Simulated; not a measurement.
# C₂HSi+ (triplet): one geometry, many settings

Aim: run C₂HSi+ (triplet) at one geometry under a spread of methods and options, and see what each costs and gives.

Computed with an electronic-structure code, Gaussian basis. Level: the settings change from run to run.

23 further runs of the same task are left out: 8 that didn't finish, 15 set aside as unsound or not needed. Runs told in other sessions of the task aren't counted.

### 1 The system

The geometry is a PBE0/def2-TZVP stationary point (not a proven minimum) of the parent state, kept for this charge and spin.

4 atoms, charge 1, spin multiplicity 3.

Atoms are counted from 1 here; the program's logs count them from 0.

Bond lengths: C1–C2 1.303 Å, C1–Si3 1.845 Å, C2–Si3 1.882 Å, C2–H4 1.081 Å. Angles: C2–C1–Si3 71.1°, C1–C2–Si3 68.0°, C1–C2–H4 148.1°, Si3–C2–H4 143.9°, C1–Si3–C2 40.9°.

Geometry (Å):

| atom | x (Å) | y (Å) | z (Å) |
| --- | --- | --- | --- |
| C1 | 0.0000 | -0.8170 | 0.7688 |
| C2 | 0.0000 | 0.4619 | 1.0201 |
| Si3 | 0.0000 | 0.1069 | -0.8281 |
| H4 | 0.0000 | 1.2524 | 1.7579 |

### 2 MP2 on ROHF/cc-pVDZ

Input file in.yaml:

```yaml
crystal:
  periodic: [false, false, false]
  atoms:
    - {symbol: C, position_ang: [0.000000, -0.816970, 0.768839]}
    - {symbol: C, position_ang: [0.000000, 0.461908, 1.020060]}
    - {symbol: Si, position_ang: [0.000000, 0.106896, -0.828106]}
    - {symbol: H, position_ang: [0.000000, 1.252374, 1.757882]}
basis:
  gaussian: {orbitals: cc-pVDZ}
total_charge: 1
magnetization: {spin_polarized: false, initial_magnetization: 2}
correlation: {method: mp2, electrons: outside_noble_gas}
scf: {lower_state_search: off}
output: {forces: true}
```

Started as:

```console
$ dft run in.yaml --threads 1 --pin off --events-out ev --progress --plain --max-ram 2393MiB
```

The program printed:

```text
Functional definition: HF
  name "HF"
  cite "Fock, Z. Phys. 61, 126 (1930) doi:10.1007/BF01340294"
  parent pbe
  exchange = exact_x
  correlation = 0
these checks for a lower state are left out or cut short: starts, cluster_reference, orbital_swaps, neighbouring_geometries, increment
493 factors; integrals over basis functions are off by at most 1.1e-3 eV
mean field evaluation 1: about -9920.4573 eV, gradient 3.6e1 eV
mean field evaluation 2: about -9920.4633 eV, gradient 3.6e1 eV
mean field evaluation 4: about -9925.7440 eV, gradient 4.7e0 eV
mean field evaluation 8: about -9925.9971 eV, gradient 3.1e-1 eV
mean field evaluation 16: about -9926.0012 eV, gradient 1.9e-6 eV
mean field -9926.00116799 eV, -364.7738148383 hartree, gradient 1.9e-6 eV, S^2 2.000000; 0 other end points of the search recorded, 0 dependent functions left out
7 core orbitals not correlated: weight in the atoms' cores, before any rotation towards them, 1.000 or more for the frozen orbitals, at most 0.000 for the correlated occupied ones
reference -9926.00116799 eV, -364.7738148383 hartree; 7, 5 occupied and 37, 39 virtual orbitals, 493 factors
second order -8.01102204 eV of doubles, -0.14711874 eV of singles
the calculation of the forces begins
Total energy: -9934.15930877 eV, -365.0736209821 hartree
Atom 0 at     0.000000    -0.816970     0.768839 Å, force     0.000000    -3.356307    -0.620091 eV/Å
Atom 1 at     0.000000     0.461908     1.020060 Å, force    -0.000000     2.995984    -0.046785 eV/Å
Atom 2 at     0.000000     0.106896    -0.828106 Å, force    -0.000000    -0.027588     0.122038 eV/Å
Atom 3 at     0.000000     1.252374     1.757882 Å, force     0.000000     0.387911     0.544838 eV/Å
Dipole moment:    -0.000000     0.463227    -0.373796 e Å
Checks for a lower state left out: starts, cluster_reference, orbital_swaps, neighbouring_geometries, increment
```

Run time: 0.9 s. Hardware: 1 thread of Arm Neoverse V1, shared host.

### 3 MP2 on ROHF/cc-pVDZ

Edit in.yaml of step 2 so:

```diff
@@ -8,3 +8,3 @@
 basis:
-  gaussian: {orbitals: cc-pVDZ}
+  gaussian: {orbitals: cc-pVDZ, fitting: {mean_field: def2-universal-jkfit}, point_charges: [{charge: -0.50, position_ang: [3.200, -0.929, -0.886]}]}
 total_charge: 1
@@ -12,3 +12,3 @@
 correlation: {method: mp2, electrons: outside_noble_gas}
-scf: {lower_state_search: off}
+accuracy: high
 output: {forces: true}
```

Launched as before.

The program printed, shortened:

```text
Functional definition: HF
  name "HF"
  cite "Fock, Z. Phys. 61, 126 (1930) doi:10.1007/BF01340294"
  parent pbe
[...]
296 factors; integrals over basis functions are off by at most 2.2e-1 eV
[...]
mean field -9928.08788574 eV, -364.8505003014 hartree, gradient 2.0e-8 eV, S^2 2.000000; 5 other end points of the search recorded, 0 dependent functions left out
[...]
7 core orbitals not correlated: weight in the atoms' cores, before any rotation towards them, 1.000 or more for the frozen orbitals, at most 0.000 for the correlated occupied ones
reference -9928.08788574 eV, -364.8505003014 hartree; 7, 5 occupied and 37, 39 virtual orbitals, 296 factors
second order -7.98981760 eV of doubles, -0.14519377 eV of singles
[...]
Total energy: -9936.22289711 eV, -365.1494564552 hartree
Atom 0 at     0.000000    -0.816970     0.768839 Å, force    -0.100985    -3.228097    -0.634887 eV/Å
Atom 1 at     0.000000     0.461908     1.020060 Å, force    -0.045201     2.934048    -0.048490 eV/Å
Atom 2 at     0.000000     0.106896    -0.828106 Å, force     0.643552    -0.290069     0.184071 eV/Å
Atom 3 at     0.000000     1.252374     1.757882 Å, force     0.091927     0.336307     0.490859 eV/Å
Dipole moment:     0.126237     0.423188    -0.445330 e Å
```

It took 1.9 s on 1 thread of Arm Neoverse V1, shared host.

### 4 MRCISD+Q(2,4)/STO-3G

Input file in.yaml:

```yaml
crystal:
  periodic: [false, false, false]
  atoms:
    - {symbol: C, position_ang: [0.000000, -0.816970, 0.768839]}
    - {symbol: C, position_ang: [0.000000, 0.461908, 1.020060]}
    - {symbol: Si, position_ang: [0.000000, 0.106896, -0.828106]}
    - {symbol: H, position_ang: [0.000000, 1.252374, 1.757882]}
basis:
  gaussian: {orbitals: STO-3G}
total_charge: 1
magnetization: {spin_polarized: false, initial_magnetization: 2}
correlation: {method: fic_mrcisd_q, electrons: all, active_space: {window: {electrons: 2, orbitals: 4}}}
```

The command is unchanged.

The program printed, shortened:

```text
Functional definition: HF
  name "HF"
  cite "Fock, Z. Phys. 61, 126 (1930) doi:10.1007/BF01340294"
  parent pbe
[...]
242 factors; integrals over basis functions are off by at most 4.7e-5 eV
[...]
mean field -9811.34189675 eV, -360.5601643392 hartree, gradient 2.2e-6 eV, S^2 2.000000; 13 other end points of the search recorded, 0 dependent functions left out
reference -9811.34189675 eV, -360.5601643392 hartree; 14, 12 occupied and 6, 8 virtual orbitals, 242 factors
state -9811.39500955 eV, -360.5621161985 hartree
contracted CI cycle   1: correlation 0.00000000 eV, 0.0000000000 hartree, residual 1.58e1 eV
contracted CI cycle   2: correlation -4.44249046 eV, -0.1632585130 hartree, residual 3.47e0 eV
contracted CI cycle   3: correlation -4.75349335 eV, -0.1746876584 hartree, residual 1.07e0 eV
contracted CI cycle   4: correlation -4.78338262 eV, -0.1757860692 hartree, residual 3.84e-1 eV
contracted CI cycle   5: correlation -4.78798348 eV, -0.1759551474 hartree, residual 1.67e-1 eV
contracted CI cycle   6: correlation -4.78894734 eV, -0.1759905687 hartree, residual 8.30e-2 eV
contracted CI cycle   7: correlation -4.78917032 eV, -0.1759987631 hartree, residual 3.66e-2 eV
contracted CI cycle   8: correlation -4.78920702 eV, -0.1760001118 hartree, residual 1.49e-2 eV
contracted CI cycle   9: correlation -4.78921343 eV, -0.1760003474 hartree, residual 6.42e-3 eV
contracted CI cycle  10: correlation -4.78921457 eV, -0.1760003892 hartree, residual 2.65e-3 eV
contracted CI cycle  11: correlation -4.78921475 eV, -0.1760003957 hartree, residual 9.79e-4 eV
contracted CI cycle  12: correlation -4.78921477 eV, -0.1760003966 hartree, residual 3.65e-4 eV
state -9811.39500955 eV, -360.5621161985 hartree; corrected -9816.79981467 eV, -360.7607391231 hartree
Total energy: -9816.79981467 eV, -360.7607391231 hartree
```

It took 1.1 s on 1 thread of Arm Neoverse V1, shared host.

From the report: 16 determinants; active occupations 1.00, 1.00, 0.00, 0.00.

### 5 CCSD(T) on ROHF/cc-pVDZ

Edit in.yaml of step 4 so:

```diff
@@ -8,5 +8,7 @@
 basis:
-  gaussian: {orbitals: STO-3G}
+  gaussian: {orbitals: cc-pVDZ}
 total_charge: 1
 magnetization: {spin_polarized: false, initial_magnetization: 2}
-correlation: {method: fic_mrcisd_q, electrons: all, active_space: {window: {electrons: 2, orbitals: 4}}}
+correlation: {method: ccsd_t, electrons: outside_noble_gas, diis_vectors: 1}
+accuracy: high
+output: {forces: true}
```

Same command.

The program printed, shortened:

```text
Functional definition: HF
  name "HF"
  cite "Fock, Z. Phys. 61, 126 (1930) doi:10.1007/BF01340294"
  parent pbe
[...]
1111 factors; integrals over basis functions are off by at most 3.5e-9 eV
[...]
mean field -9926.00123047 eV, -364.7738171344 hartree, gradient 1.6e-8 eV, S^2 2.000000; 11 other end points of the search recorded, 0 dependent functions left out
[...]
determinant -9926.00123047 eV, -364.7738171344 hartree, with singles and doubles -9934.71173757 eV, -365.0939223662 hartree
determinant -9925.02224025 eV, -364.7378399076 hartree, with singles and doubles -9933.04204856 eV, -365.0325624268 hartree
determinant -9924.55033648 eV, -364.7204977637 hartree, with singles and doubles -9933.06383378 eV, -365.0333630188 hartree
determinant -9921.85036335 eV, -364.6212755813 hartree, with singles and doubles -9930.34174960 eV, -364.9333282706 hartree
7 core orbitals not correlated: weight in the atoms' cores, before any rotation towards them, 1.000 or more for the frozen orbitals, at most 0.000 for the correlated occupied ones
reference -9926.00123047 eV, -364.7738171344 hartree; 7, 5 occupied and 37, 39 virtual orbitals, 1111 factors
second order -8.01104658 eV of doubles, -0.14711914 eV of singles
cycle   1  -8.71008223 eV  change    4.2e-4 eV  update   6.8e-3
[...]
cycle  60  -8.72102794 eV  change   6.0e-11 eV  update  5.8e-10
perturbative correction -0.52310780 eV, -0.0192238572 hartree
[...]
Total energy: -9935.24536621 eV, -365.1135328571 hartree
Atom 0 at     0.000000    -0.816970     0.768839 Å, force    -0.000000    -3.947990    -0.519355 eV/Å
Atom 1 at     0.000000     0.461908     1.020060 Å, force    -0.000000     3.596031    -0.423188 eV/Å
Atom 2 at     0.000000     0.106896    -0.828106 Å, force     0.000000     0.045122     0.239571 eV/Å
Atom 3 at     0.000000     1.252374     1.757882 Å, force     0.000000     0.306837     0.702972 eV/Å
Dipole moment:     0.000000     0.393777    -0.343873 e Å
```

Run time: 27 s. Hardware: 1 thread of Arm Neoverse V1, shared host; peak memory 0.31 GiB.

From the report: correlation -9.2441 eV; T1 0.047; largest double amplitude 0.09.

### 6 MRCISD+Q(relaxed)(10,7)/STO-3G

Edit in.yaml of step 5 so:

```diff
@@ -8,7 +8,6 @@
 basis:
-  gaussian: {orbitals: cc-pVDZ}
+  gaussian: {orbitals: STO-3G}
 total_charge: 1
 magnetization: {spin_polarized: false, initial_magnetization: 2}
-correlation: {method: ccsd_t, electrons: outside_noble_gas, diis_vectors: 1}
+correlation: {method: fic_mrcisd_q_relaxed, electrons: all, active_space: {window: {electrons: 10, orbitals: 7}, states: [{multiplicity: 3, weights: [0.5, 1, 0.5]}]}}
 accuracy: high
-output: {forces: true}
```

Same command.

The program printed:

```text
Functional definition: HF
  name "HF"
  cite "Fock, Z. Phys. 61, 126 (1930) doi:10.1007/BF01340294"
  parent pbe
  exchange = exact_x
  correlation = 0
367 factors; integrals over basis functions are off by at most 1.9e-8 eV
mean field evaluation 1: about -9807.9600 eV, gradient 2.1e1 eV
mean field evaluation 2: about -9807.9964 eV, gradient 2.1e1 eV
mean field evaluation 4: about -9811.1412 eV, gradient 2.0e0 eV
mean field evaluation 8: about -9811.3446 eV, gradient 1.0e-1 eV
mean field evaluation 16: about -9811.3420 eV, gradient 3.0e-8 eV
mean field evaluation 32: about -9809.4866 eV, gradient 3.8e0 eV
mean field evaluation 64: about -9810.5522 eV, gradient 5.9e-1 eV
mean field evaluation 96: about -9811.0801 eV, gradient 1.0e0 eV
mean field evaluation 128: about -9811.1844 eV, gradient 3.0e0 eV
mean field -9811.34203342 eV, -360.5601693619 hartree, gradient 3.0e-8 eV, S^2 2.000000; 13 other end points of the search recorded, 0 dependent functions left out
[... 1 line left out ...]
state -9812.37467081 eV, -360.5981180859 hartree
state -9811.49250657 eV, -360.5656991479 hartree
state -9810.91662535 eV, -360.5445359036 hartree
contracted CI cycle   1: correlation -0.00000000 eV, -0.0000000000 hartree, residual 1.39e1 eV
contracted CI cycle   2: correlation -3.61652336 eV, -0.1329047821 hartree, residual 3.73e0 eV
contracted CI cycle   3: correlation -3.96890020 eV, -0.1458543921 hartree, residual 1.67e0 eV
contracted CI cycle   4: correlation -4.03165870 eV, -0.1481607246 hartree, residual 7.08e-1 eV
contracted CI cycle   5: correlation -4.04477215 eV, -0.1486426351 hartree, residual 3.43e-1 eV
contracted CI cycle   6: correlation -4.04883334 eV, -0.1487918810 hartree, residual 1.95e-1 eV
contracted CI cycle   7: correlation -4.04996120 eV, -0.1488333291 hartree, residual 1.12e-1 eV
contracted CI cycle   8: correlation -4.05032908 eV, -0.1488468483 hartree, residual 6.56e-2 eV
contracted CI cycle   9: correlation -4.05046875 eV, -0.1488519810 hartree, residual 3.73e-2 eV
contracted CI cycle  10: correlation -4.05050839 eV, -0.1488534379 hartree, residual 1.70e-2 eV
contracted CI cycle  11: correlation -4.05051633 eV, -0.1488537297 hartree, residual 7.48e-3 eV
contracted CI cycle  12: correlation -4.05051777 eV, -0.1488537823 hartree, residual 3.25e-3 eV
contracted CI cycle  13: correlation -4.05051800 eV, -0.1488537910 hartree, residual 1.32e-3 eV
contracted CI cycle  14: correlation -4.05051804 eV, -0.1488537925 hartree, residual 5.20e-4 eV
contracted CI cycle  15: correlation -4.05051805 eV, -0.1488537927 hartree, residual 1.99e-4 eV
contracted CI cycle  16: correlation -4.05051805 eV, -0.1488537927 hartree, residual 7.80e-5 eV
contracted CI cycle  17: correlation -4.05051805 eV, -0.1488537927 hartree, residual 3.19e-5 eV
contracted CI cycle  18: correlation -4.05051805 eV, -0.1488537927 hartree, residual 1.49e-5 eV
contracted CI cycle  19: correlation -4.05051805 eV, -0.1488537927 hartree, residual 6.10e-6 eV
contracted CI cycle  20: correlation -4.05051805 eV, -0.1488537927 hartree, residual 2.38e-6 eV
contracted CI cycle  21: correlation -4.05051805 eV, -0.1488537927 hartree, residual 9.80e-7 eV
state -9812.37467081 eV, -360.5981180859 hartree; corrected -9816.96062801 eV, -360.7666489043 hartree
contracted CI cycle   1: correlation -0.00000000 eV, -0.0000000000 hartree, residual 1.34e1 eV
contracted CI cycle   2: correlation -3.18847572 eV, -0.1171743215 hartree, residual 3.51e0 eV
contracted CI cycle   3: correlation -3.47411458 eV, -0.1276713561 hartree, residual 1.46e0 eV
contracted CI cycle   4: correlation -3.52683268 eV, -0.1296087105 hartree, residual 6.76e-1 eV
contracted CI cycle   5: correlation -3.54821014 eV, -0.1303943177 hartree, residual 6.79e-1 eV
contracted CI cycle   6: correlation -3.58352193 eV, -0.1316920019 hartree, residual 9.89e-1 eV
contracted CI cycle   7: correlation -3.64811467 eV, -0.1340657412 hartree, residual 1.20e0 eV
contracted CI cycle   8: correlation -3.68983798 eV, -0.1355990447 hartree, residual 7.57e-1 eV
[... 402 lines left out ...]
contracted CI cycle  19: correlation -4.46969502 eV, -0.1642582623 hartree, residual 4.56e-6 eV
contracted CI cycle  20: correlation -4.46969502 eV, -0.1642582623 hartree, residual 2.13e-6 eV
contracted CI cycle  21: correlation -4.46969502 eV, -0.1642582623 hartree, residual 8.86e-7 eV
state -9811.80217269 eV, -360.5770791681 hartree; corrected -9816.87390019 eV, -360.7634617157 hartree
contracted CI cycle   1: correlation 0.00000000 eV, 0.0000000000 hartree, residual 1.36e1 eV
contracted CI cycle   2: correlation -3.17117880 eV, -0.1165386713 hartree, residual 3.25e0 eV
contracted CI cycle   3: correlation -3.40369664 eV, -0.1250835443 hartree, residual 1.11e0 eV
contracted CI cycle   4: correlation -3.43307518 eV, -0.1261631857 hartree, residual 3.89e-1 eV
contracted CI cycle   5: correlation -3.43649627 eV, -0.1262889087 hartree, residual 1.60e-1 eV
contracted CI cycle   6: correlation -3.43714693 eV, -0.1263128198 hartree, residual 7.85e-2 eV
contracted CI cycle   7: correlation -3.43728588 eV, -0.1263179264 hartree, residual 3.58e-2 eV
contracted CI cycle   8: correlation -3.43732013 eV, -0.1263191850 hartree, residual 1.66e-2 eV
contracted CI cycle   9: correlation -3.43732665 eV, -0.1263194245 hartree, residual 7.22e-3 eV
contracted CI cycle  10: correlation -3.43732821 eV, -0.1263194820 hartree, residual 3.77e-3 eV
contracted CI cycle  11: correlation -3.43732858 eV, -0.1263194955 hartree, residual 1.74e-3 eV
contracted CI cycle  12: correlation -3.43732867 eV, -0.1263194988 hartree, residual 8.97e-4 eV
contracted CI cycle  13: correlation -3.43732870 eV, -0.1263194997 hartree, residual 5.10e-4 eV
contracted CI cycle  14: correlation -3.43732870 eV, -0.1263194999 hartree, residual 2.41e-4 eV
contracted CI cycle  15: correlation -3.43732870 eV, -0.1263195000 hartree, residual 1.15e-4 eV
contracted CI cycle  16: correlation -3.43732870 eV, -0.1263195000 hartree, residual 4.59e-5 eV
contracted CI cycle  17: correlation -3.43732870 eV, -0.1263195000 hartree, residual 2.23e-5 eV
contracted CI cycle  18: correlation -3.43732870 eV, -0.1263195000 hartree, residual 9.51e-6 eV
state -9810.95621875 eV, -360.5459909342 hartree; corrected -9814.69298779 eV, -360.6833146633 hartree
contracted CI cycle   1: correlation 0.00000000 eV, 0.0000000000 hartree, residual 1.50e1 eV
contracted CI cycle   2: correlation -3.73890857 eV, -0.1374023556 hartree, residual 4.05e0 eV
contracted CI cycle   3: correlation -4.11979105 eV, -0.1513995287 hartree, residual 1.75e0 eV
contracted CI cycle   4: correlation -4.18876424 eV, -0.1539342467 hartree, residual 7.89e-1 eV
contracted CI cycle   5: correlation -4.20476521 eV, -0.1545222713 hartree, residual 3.74e-1 eV
contracted CI cycle   6: correlation -4.20801971 eV, -0.1546418722 hartree, residual 1.63e-1 eV
contracted CI cycle   7: correlation -4.20862303 eV, -0.1546640437 hartree, residual 6.55e-2 eV
contracted CI cycle   8: correlation -4.20871471 eV, -0.1546674129 hartree, residual 2.77e-2 eV
contracted CI cycle   9: correlation -4.20873399 eV, -0.1546681214 hartree, residual 1.23e-2 eV
contracted CI cycle  10: correlation -4.20873750 eV, -0.1546682503 hartree, residual 5.60e-3 eV
contracted CI cycle  11: correlation -4.20873828 eV, -0.1546682788 hartree, residual 2.70e-3 eV
contracted CI cycle  12: correlation -4.20873845 eV, -0.1546682854 hartree, residual 1.21e-3 eV
contracted CI cycle  13: correlation -4.20873849 eV, -0.1546682869 hartree, residual 5.41e-4 eV
contracted CI cycle  14: correlation -4.20873850 eV, -0.1546682871 hartree, residual 2.42e-4 eV
contracted CI cycle  15: correlation -4.20873850 eV, -0.1546682872 hartree, residual 1.13e-4 eV
contracted CI cycle  16: correlation -4.20873850 eV, -0.1546682872 hartree, residual 4.93e-5 eV
contracted CI cycle  17: correlation -4.20873850 eV, -0.1546682872 hartree, residual 2.25e-5 eV
contracted CI cycle  18: correlation -4.20873850 eV, -0.1546682872 hartree, residual 9.82e-6 eV
contracted CI cycle  19: correlation -4.20873850 eV, -0.1546682872 hartree, residual 4.84e-6 eV
contracted CI cycle  20: correlation -4.20873850 eV, -0.1546682872 hartree, residual 2.22e-6 eV
state -9810.46778500 eV, -360.5280413250 hartree; corrected -9815.14324360 eV, -360.6998612592 hartree
state -9812.14324990 eV, -360.5896135243 hartree; corrected -9816.90483622 eV, -360.7645985940 hartree
state -9811.08101210 eV, -360.5505770051 hartree; corrected -9814.72317911 eV, -360.6844241741 hartree
state -9810.67878051 eV, -360.5357952668 hartree; corrected -9815.38445005 eV, -360.7087254326 hartree
the orbitals are reached from a further start. From the first start the search ends at -9811.04418109 eV, -360.5492234903 hartree
WARN: the results are in doubt because another end's mean lies 0.323 eV lower
Total energy: -9815.43391112 eV, -360.7105430937 hartree
In doubt: another end's mean lies 0.323 eV lower
```

Wall time 25 s (1 thread of Arm Neoverse V1, shared host).

From the report: 261 determinants; active occupations (of the averaged states) 2.00, 1.99, 1.74, 1.73, 1.50, 1.00, 0.05. Mind the lines of doubt at the end of the log.

### 7 The runs in one table

 † marks a result that the program doubts.

| level | correlated | functions | energy (eV) | time |
| --- | --- | --- | --- | --- |
| MP2 on ROHF/cc-pVDZ | outside noble gas | 51 | -9934.1593 | 0.9 s |
| MP2 on ROHF/cc-pVDZ (beside a point charge) | outside noble gas | 51 | -9936.2229 | 1.9 s |
| MRCISD+Q(2,4)/STO-3G | all | 20 | -9816.7998 | 1.1 s |
| CCSD(T) on ROHF/cc-pVDZ | outside noble gas | 51 | -9935.2454 | 27 s |
| MRCISD+Q(relaxed)(10,7)/STO-3G (mean of several states) † | all | 20 | -9815.4339 | 25 s |

### 8 What came out

| quantity | value |
| --- | --- |
| runs | 5 |
| quickest | MP2 on ROHF/cc-pVDZ, 0.9 s |
| slowest | CCSD(T) on ROHF/cc-pVDZ, 27 s |

In words: Total energies in different bases, with other cores or another treatment of relativity can't be set against each other. CCSD(T) on ROHF/cc-pVDZ took 30 times as long as MP2 on ROHF/cc-pVDZ; the jobs differ in more than the method.
